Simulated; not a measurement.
**Question.** TiPbO3 (cubic perovskite, space group No. 221) is relaxed with the unnamed program at the r²SCAN level (PAW). What lattice parameters of the conventional cell result?

**Answer.** a = 3.935 Å.

**Question.** Is it a metal or does it have a gap at this level?

**Answer.** A gap of 1.92 eV.

Measured, for comparison: a (Å) 3.930 [0 K or low temperature; 0 K; as given in D. I. Bilc, R. Orlando, R. Shaltaf et al., Physical Review B (2008), arXiv:0805.0753] against 3.935. The calculation is for a static lattice.

Space group Pm-3m (cubic perovskite). This is a known high-temperature phase of the composition, computed here at zero pressure and temperature. Symmetry was held in the r²SCAN relaxation. At this level the phase is dynamically unstable (imaginary phonons). No spin polarisation was allowed. Scalar-relativistic: spin–orbit coupling is off unless named, which matters more the heavier the elements.

Potentials: the later of the program's two PAW sets.
